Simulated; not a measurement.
# CHOSi (doublet): PBE, BLYP, r2SCAN, B97M-V, PBE0, B3LYP, wB97M-V, B2PLYP over vertical spin and charge gaps, def2-QZVPP, part 2 of 3

Gaussian basis; def2-QZVPP, all electrons in the functionals, frozen cores in the correlation of double hybrids and RPA.

## 15. B97M-V, charge 0, quartet

in.yaml

```yaml
crystal:
  periodic: [false, false, false]
  atoms:
    - {symbol: O, position_ang: [0.000000, 0.008101, 1.755319]}
    - {symbol: C, position_ang: [0.000000, 0.052092, 0.612788]}
    - {symbol: Si, position_ang: [0.000000, -0.078659, -1.220644]}
    - {symbol: H, position_ang: [0.000000, 1.442456, -1.152508]}
basis:
  gaussian: {orbitals: "def2-QZVPP.json"}
magnetization: {spin_polarized: true, initial_magnetization: 3}
hamiltonian: {xc: {name: B97M-V}}
```

Started as:

```console
dft run in.yaml --threads 1 --pin off --events-out ev --progress --plain --max-ram 2393MiB
```

The program printed (excerpt; [...] marks lines left out):

```text
Functional definition: B97M-V
  name "B97M-V"
  cite "Mardirossian & Head-Gordon, J. Chem. Phys. 142, 074111 (2015) doi:10.1063/1.4907719"
  cite "Becke, J. Chem. Phys. 107, 8554 (1997) doi:10.1063/1.475007"
  cite "Vydrov & Van Voorhis, J. Chem. Phys. 133, 244103 (2010) doi:10.1063/1.3521275"
  # Of w^i u^j: cxij and so on, Table III.
[...]
  gx(w, u) = cx00 + cx01*u + cx02*u^2 + (cx10 + cx11*u)*w
[...]
  gos(w, u) = cos00 + cos01*u + cos03*u^3 + cos10*w + cos32*w^3*u^2
[...]
      + integral(e_c_pw_mod_opposite_spin*gos(b97_w_opposite, b97_u_opposite)) + vv10(b, c)
764 factors; their error is unknown
[...]
mean field -10971.36620099 eV, -403.1902712271 hartree, gradient 3.7e-5 eV, S^2 3.756196; 6 other end points of the search recorded, 0 dependent functions left out
reference -10971.36626032 eV, -403.1902734076 hartree; 16, 13 occupied and 198, 201 virtual orbitals, 764 factors
Total energy: -10971.36626032 eV, -403.1902734076 hartree
```

Wall time 84 s (1 thread of Arm Neoverse N1, shared host); peak memory 0.51 GiB.

From the report: ⟨S²⟩ of the determinant 3.756 (pure quartet: 3.75).

From charge 0, doublet: +366.6 kJ/mol.

## 16. B97M-V, charge 1, singlet

in.yaml: that of step 15 with these lines changed.

```diff
@@ -9,3 +9,4 @@
   gaussian: {orbitals: "def2-QZVPP.json"}
-magnetization: {spin_polarized: true, initial_magnetization: 3}
+total_charge: 1
+magnetization: {spin_polarized: true, initial_magnetization: 0}
 hamiltonian: {xc: {name: B97M-V}}
```

Launched as before.

The program printed (excerpt; [...] marks lines left out):

```text
Functional definition: B97M-V
  name "B97M-V"
  cite "Mardirossian & Head-Gordon, J. Chem. Phys. 142, 074111 (2015) doi:10.1063/1.4907719"
  cite "Becke, J. Chem. Phys. 107, 8554 (1997) doi:10.1063/1.475007"
  cite "Vydrov & Van Voorhis, J. Chem. Phys. 133, 244103 (2010) doi:10.1063/1.3521275"
  # Of w^i u^j: cxij and so on, Table III.
[...]
  gx(w, u) = cx00 + cx01*u + cx02*u^2 + (cx10 + cx11*u)*w
[...]
  gos(w, u) = cos00 + cos01*u + cos03*u^3 + cos10*w + cos32*w^3*u^2
[...]
      + integral(e_c_pw_mod_opposite_spin*gos(b97_w_opposite, b97_u_opposite)) + vv10(b, c)
764 factors; their error is unknown
[...]
mean field -10966.55419339 eV, -403.0134332097 hartree, gradient 3.4e-6 eV, S^2 0.000000; 1 other end points of the search recorded, 0 dependent functions left out
reference -10966.55424715 eV, -403.0134351852 hartree; 14, 14 occupied and 200, 200 virtual orbitals, 764 factors
Total energy: -10966.55424715 eV, -403.0134351852 hartree
```

Wall time 74 s (1 thread of Arm Neoverse N1, shared host); peak memory 0.54 GiB.

From the report: ⟨S²⟩ of the determinant 0.000 (pure singlet: 0.00).

From charge 0, doublet: +830.8 kJ/mol.

## 17. B97M-V, charge 1, triplet

in.yaml: that of step 16 with these lines changed.

```diff
@@ -10,3 +10,3 @@
 total_charge: 1
-magnetization: {spin_polarized: true, initial_magnetization: 0}
+magnetization: {spin_polarized: true, initial_magnetization: 2}
 hamiltonian: {xc: {name: B97M-V}}
```

The command is unchanged.

The program printed (excerpt; [...] marks lines left out):

```text
Functional definition: B97M-V
  name "B97M-V"
  cite "Mardirossian & Head-Gordon, J. Chem. Phys. 142, 074111 (2015) doi:10.1063/1.4907719"
  cite "Becke, J. Chem. Phys. 107, 8554 (1997) doi:10.1063/1.475007"
  cite "Vydrov & Van Voorhis, J. Chem. Phys. 133, 244103 (2010) doi:10.1063/1.3521275"
  # Of w^i u^j: cxij and so on, Table III.
[...]
  gx(w, u) = cx00 + cx01*u + cx02*u^2 + (cx10 + cx11*u)*w
[...]
  gos(w, u) = cos00 + cos01*u + cos03*u^3 + cos10*w + cos32*w^3*u^2
[...]
      + integral(e_c_pw_mod_opposite_spin*gos(b97_w_opposite, b97_u_opposite)) + vv10(b, c)
764 factors; their error is unknown
[...]
mean field -10965.33457916 eV, -402.9686132136 hartree, gradient 5.3e-5 eV, S^2 2.004645; 0 other end points of the search recorded, 0 dependent functions left out
reference -10965.33464080 eV, -402.9686154787 hartree; 15, 13 occupied and 199, 201 virtual orbitals, 764 factors
Total energy: -10965.33464080 eV, -402.9686154787 hartree
```

Wall time 35 s (1 thread of Arm Neoverse N1, shared host); peak memory 0.34 GiB.

From the report: ⟨S²⟩ of the determinant 2.005 (pure triplet: 2.00).

From charge 0, doublet: +948.5 kJ/mol.

## 18. PBE0, charge 0, doublet

in.yaml: that of step 17 with these lines changed.

```diff
@@ -9,4 +9,4 @@
   gaussian: {orbitals: "def2-QZVPP.json"}
-total_charge: 1
-magnetization: {spin_polarized: true, initial_magnetization: 2}
-hamiltonian: {xc: {name: B97M-V}}
+magnetization: {spin_polarized: true, initial_magnetization: 1}
+hamiltonian: {xc: {name: PBE0}}
+output: {orbitals: {seedname: orbitals}}
```

The command is unchanged.

The program printed (excerpt; [...] marks lines left out):

```text
Functional definition: PBE0
  name "PBE0"
  cite "Adamo & Barone, J. Chem. Phys. 110, 6158 (1999) doi:10.1063/1.478522"
  cite "Perdew, Burke & Ernzerhof, Phys. Rev. Lett. 77, 3865 (1996) doi:10.1103/PhysRevLett.77.3865"
  parent pbe
[...]
784 factors; their error is unknown
[...]
mean field -10970.89583262 eV, -403.1729855085 hartree, gradient 7.3e-5 eV, S^2 0.756415; 0 other end points of the search recorded, 0 dependent functions left out
reference -10970.89586125 eV, -403.1729865606 hartree; 15, 14 occupied and 199, 200 virtual orbitals, 784 factors
Total energy: -10970.89586125 eV, -403.1729865606 hartree
```

Wall time 14 s (1 thread of Arm Neoverse N1, shared host); peak memory 0.4 GiB.

From the report: ⟨S²⟩ of the determinant 0.756 (pure doublet: 0.75).

## 19. PBE0, charge 0, quartet

in.yaml: that of step 18 with these lines changed.

```diff
@@ -9,3 +9,3 @@
   gaussian: {orbitals: "def2-QZVPP.json"}
-magnetization: {spin_polarized: true, initial_magnetization: 1}
+magnetization: {spin_polarized: true, initial_magnetization: 3}
 hamiltonian: {xc: {name: PBE0}}
```

Launched as before.

The program printed (excerpt; [...] marks lines left out):

```text
Functional definition: PBE0
  name "PBE0"
  cite "Adamo & Barone, J. Chem. Phys. 110, 6158 (1999) doi:10.1063/1.478522"
  cite "Perdew, Burke & Ernzerhof, Phys. Rev. Lett. 77, 3865 (1996) doi:10.1103/PhysRevLett.77.3865"
  parent pbe
[...]
784 factors; their error is unknown
[...]
mean field -10967.29529927 eV, -403.0406683485 hartree, gradient 6.0e-6 eV, S^2 3.758500; 1 other end points of the search recorded, 0 dependent functions left out
reference -10967.29533107 eV, -403.0406695172 hartree; 16, 13 occupied and 198, 201 virtual orbitals, 784 factors
Total energy: -10967.29533107 eV, -403.0406695172 hartree
```

It took 15 s on 1 thread of Arm Neoverse N1, shared host; peak memory 0.41 GiB.

From the report: ⟨S²⟩ of the determinant 3.758 (pure quartet: 3.75).

From charge 0, doublet: +347.4 kJ/mol.

## 20. PBE0, charge 1, singlet

in.yaml: that of step 19 with these lines changed.

```diff
@@ -9,3 +9,4 @@
   gaussian: {orbitals: "def2-QZVPP.json"}
-magnetization: {spin_polarized: true, initial_magnetization: 3}
+total_charge: 1
+magnetization: {spin_polarized: true, initial_magnetization: 0}
 hamiltonian: {xc: {name: PBE0}}
```

Launched as before.

The program printed (excerpt; [...] marks lines left out):

```text
Functional definition: PBE0
  name "PBE0"
  cite "Adamo & Barone, J. Chem. Phys. 110, 6158 (1999) doi:10.1063/1.478522"
  cite "Perdew, Burke & Ernzerhof, Phys. Rev. Lett. 77, 3865 (1996) doi:10.1103/PhysRevLett.77.3865"
  parent pbe
[...]
784 factors; their error is unknown
[...]
mean field -10962.24511493 eV, -402.8550774970 hartree, gradient 4.8e-6 eV, S^2 0.000000; 1 other end points of the search recorded, 0 dependent functions left out
reference -10962.24514301 eV, -402.8550785288 hartree; 14, 14 occupied and 200, 200 virtual orbitals, 784 factors
Total energy: -10962.24514301 eV, -402.8550785288 hartree
```

It took 27 s on 1 thread of Arm Neoverse N1, shared host; peak memory 0.55 GiB.

From the report: ⟨S²⟩ of the determinant 0.000 (pure singlet: 0.00).

From charge 0, doublet: +834.7 kJ/mol.

## 21. PBE0, charge 1, triplet

in.yaml: that of step 20 with these lines changed.

```diff
@@ -10,3 +10,3 @@
 total_charge: 1
-magnetization: {spin_polarized: true, initial_magnetization: 0}
+magnetization: {spin_polarized: true, initial_magnetization: 2}
 hamiltonian: {xc: {name: PBE0}}
```

Launched as before.

The program printed (excerpt; [...] marks lines left out):

```text
Functional definition: PBE0
  name "PBE0"
  cite "Adamo & Barone, J. Chem. Phys. 110, 6158 (1999) doi:10.1063/1.478522"
  cite "Perdew, Burke & Ernzerhof, Phys. Rev. Lett. 77, 3865 (1996) doi:10.1103/PhysRevLett.77.3865"
  parent pbe
[...]
784 factors; their error is unknown
[...]
mean field -10961.17125860 eV, -402.8156140049 hartree, gradient 3.1e-5 eV, S^2 2.006162; 0 other end points of the search recorded, 0 dependent functions left out
reference -10961.17129092 eV, -402.8156151926 hartree; 15, 13 occupied and 199, 201 virtual orbitals, 784 factors
Total energy: -10961.17129092 eV, -402.8156151926 hartree
```

It took 14 s on 1 thread of Arm Neoverse N1, shared host; peak memory 0.4 GiB.

From the report: ⟨S²⟩ of the determinant 2.006 (pure triplet: 2.00).

From charge 0, doublet: +938.3 kJ/mol.

## 22. B3LYP, charge 0, doublet

in.yaml: that of step 21 with these lines changed.

```diff
@@ -9,5 +9,3 @@
   gaussian: {orbitals: "def2-QZVPP.json"}
-total_charge: 1
-magnetization: {spin_polarized: true, initial_magnetization: 2}
-hamiltonian: {xc: {name: PBE0}}
-output: {orbitals: {seedname: orbitals}}
+magnetization: {spin_polarized: true, initial_magnetization: 1}
+hamiltonian: {xc: {name: B3LYP}}
```

Launched as before.

The program printed (excerpt; [...] marks lines left out):

```text
Functional definition: B3LYP
  name "B3LYP"
  cite "Stephens, Devlin, Chabalowski & Frisch, J. Phys. Chem. 98, 11623 (1994) doi:10.1021/j100096a001"
  cite "Becke, Phys. Rev. A 38, 3098 (1988) doi:10.1103/PhysRevA.38.3098"
  cite "Lee, Yang & Parr, Phys. Rev. B 37, 785 (1988) doi:10.1103/PhysRevB.37.785"
  cite "Vosko, Wilk & Nusair, Can. J. Phys. 58, 1200 (1980) doi:10.1139/p80-159"
[...]
779 factors; their error is unknown
[...]
mean field -10978.35564565 eV, -403.4471285810 hartree, gradient 5.1e-5 eV, S^2 0.754232; 0 other end points of the search recorded, 0 dependent functions left out
reference -10978.35585981 eV, -403.4471364513 hartree; 15, 14 occupied and 199, 200 virtual orbitals, 779 factors
Total energy: -10978.35585981 eV, -403.4471364513 hartree
```

Wall time 12 s (1 thread of Arm Neoverse N1, shared host); peak memory 0.4 GiB.

From the report: ⟨S²⟩ of the determinant 0.754 (pure doublet: 0.75).

## 23. B3LYP, charge 0, quartet

in.yaml: that of step 22 with these lines changed.

```diff
@@ -9,3 +9,3 @@
   gaussian: {orbitals: "def2-QZVPP.json"}
-magnetization: {spin_polarized: true, initial_magnetization: 1}
+magnetization: {spin_polarized: true, initial_magnetization: 3}
 hamiltonian: {xc: {name: B3LYP}}
```

Launched as before.

The program printed (excerpt; [...] marks lines left out):

```text
Functional definition: B3LYP
  name "B3LYP"
  cite "Stephens, Devlin, Chabalowski & Frisch, J. Phys. Chem. 98, 11623 (1994) doi:10.1021/j100096a001"
  cite "Becke, Phys. Rev. A 38, 3098 (1988) doi:10.1103/PhysRevA.38.3098"
  cite "Lee, Yang & Parr, Phys. Rev. B 37, 785 (1988) doi:10.1103/PhysRevB.37.785"
  cite "Vosko, Wilk & Nusair, Can. J. Phys. 58, 1200 (1980) doi:10.1139/p80-159"
[...]
779 factors; their error is unknown
[...]
mean field -10974.57010424 eV, -403.3080125002 hartree, gradient 3.4e-5 eV, S^2 3.757302; 1 other end points of the search recorded, 0 dependent functions left out
reference -10974.57032504 eV, -403.3080206144 hartree; 16, 13 occupied and 198, 201 virtual orbitals, 779 factors
Total energy: -10974.57032504 eV, -403.3080206144 hartree
```

It took 15 s on 1 thread of Arm Neoverse N1, shared host; peak memory 0.41 GiB.

From the report: ⟨S²⟩ of the determinant 3.757 (pure quartet: 3.75).

From charge 0, doublet: +365.2 kJ/mol.

## 24. B3LYP, charge 1, singlet

in.yaml: that of step 23 with these lines changed.

```diff
@@ -9,3 +9,4 @@
   gaussian: {orbitals: "def2-QZVPP.json"}
-magnetization: {spin_polarized: true, initial_magnetization: 3}
+total_charge: 1
+magnetization: {spin_polarized: true, initial_magnetization: 0}
 hamiltonian: {xc: {name: B3LYP}}
```

Launched as before.

The program printed (excerpt; [...] marks lines left out):

```text
Functional definition: B3LYP
  name "B3LYP"
  cite "Stephens, Devlin, Chabalowski & Frisch, J. Phys. Chem. 98, 11623 (1994) doi:10.1021/j100096a001"
  cite "Becke, Phys. Rev. A 38, 3098 (1988) doi:10.1103/PhysRevA.38.3098"
  cite "Lee, Yang & Parr, Phys. Rev. B 37, 785 (1988) doi:10.1103/PhysRevB.37.785"
  cite "Vosko, Wilk & Nusair, Can. J. Phys. 58, 1200 (1980) doi:10.1139/p80-159"
[...]
779 factors; their error is unknown
[...]
mean field -10969.77750952 eV, -403.1318878925 hartree, gradient 2.6e-6 eV, S^2 0.000000; 1 other end points of the search recorded, 0 dependent functions left out
reference -10969.77772083 eV, -403.1318956581 hartree; 14, 14 occupied and 200, 200 virtual orbitals, 779 factors
Total energy: -10969.77772083 eV, -403.1318956581 hartree
```

Run time: 28 s. Hardware: 1 thread of Arm Neoverse N1, shared host; peak memory 0.55 GiB.

From the report: ⟨S²⟩ of the determinant 0.000 (pure singlet: 0.00).

From charge 0, doublet: +827.7 kJ/mol.

## 25. B3LYP, charge 1, triplet

in.yaml: that of step 24 with these lines changed.

```diff
@@ -10,3 +10,3 @@
 total_charge: 1
-magnetization: {spin_polarized: true, initial_magnetization: 0}
+magnetization: {spin_polarized: true, initial_magnetization: 2}
 hamiltonian: {xc: {name: B3LYP}}
```

The command is unchanged.

The program printed (excerpt; [...] marks lines left out):

```text
Functional definition: B3LYP
  name "B3LYP"
  cite "Stephens, Devlin, Chabalowski & Frisch, J. Phys. Chem. 98, 11623 (1994) doi:10.1021/j100096a001"
  cite "Becke, Phys. Rev. A 38, 3098 (1988) doi:10.1103/PhysRevA.38.3098"
  cite "Lee, Yang & Parr, Phys. Rev. B 37, 785 (1988) doi:10.1103/PhysRevB.37.785"
  cite "Vosko, Wilk & Nusair, Can. J. Phys. 58, 1200 (1980) doi:10.1139/p80-159"
[...]
779 factors; their error is unknown
[...]
mean field -10968.49102736 eV, -403.0846105451 hartree, gradient 4.2e-5 eV, S^2 2.005157; 0 other end points of the search recorded, 0 dependent functions left out
reference -10968.49124246 eV, -403.0846184500 hartree; 15, 13 occupied and 199, 201 virtual orbitals, 779 factors
Total energy: -10968.49124246 eV, -403.0846184500 hartree
```

Wall time 14 s (1 thread of Arm Neoverse N1, shared host); peak memory 0.4 GiB.

From the report: ⟨S²⟩ of the determinant 2.005 (pure triplet: 2.00).

From charge 0, doublet: +951.8 kJ/mol.

## 26. wB97M-V, charge 0, doublet

in.yaml: that of step 25 with these lines changed.

```diff
@@ -9,4 +9,4 @@
   gaussian: {orbitals: "def2-QZVPP.json"}
-total_charge: 1
-magnetization: {spin_polarized: true, initial_magnetization: 2}
-hamiltonian: {xc: {name: B3LYP}}
+magnetization: {spin_polarized: true, initial_magnetization: 1}
+hamiltonian: {xc: {name: wB97M-V}}
+output: {orbitals: {seedname: orbitals}}
```

Launched as before.

The program printed (excerpt; [...] marks lines left out):

```text
Functional definition: wB97M-V
  name "wB97M-V"
  cite "Mardirossian & Head-Gordon, J. Chem. Phys. 144, 214110 (2016) doi:10.1063/1.4952647"
  cite "Becke, J. Chem. Phys. 107, 8554 (1997) doi:10.1063/1.475007"
  cite "Vydrov & Van Voorhis, J. Chem. Phys. 133, 244103 (2010) doi:10.1063/1.3521275"
  # Of w^i u^j: cxij and so on, Table III.
[...]
  gx(w, u) = 1 - cx + cx01*u + cx10*w
[...]
      + integral(e_c_pw_mod_opposite_spin*gos(b97_w_opposite, b97_u_opposite)) + vv10(b, c)
764 factors; their error is unknown
170 factors; integrals over basis functions are off by at most 2.0e-5 eV
[...]
mean field -10976.25702799 eV, -403.3700058043 hartree, gradient 7.5e-5 eV, S^2 0.753317; 0 other end points of the search recorded, 0 dependent functions left out
reference -10976.25707058 eV, -403.3700073694 hartree; 15, 14 occupied and 199, 200 virtual orbitals, 764 factors
Total energy: -10976.25707058 eV, -403.3700073694 hartree
```

Run time: 36 s. Hardware: 1 thread of Arm Neoverse N1, shared host; peak memory 0.55 GiB.

From the report: ⟨S²⟩ of the determinant 0.753 (pure doublet: 0.75).

[end of part 2 of 3]
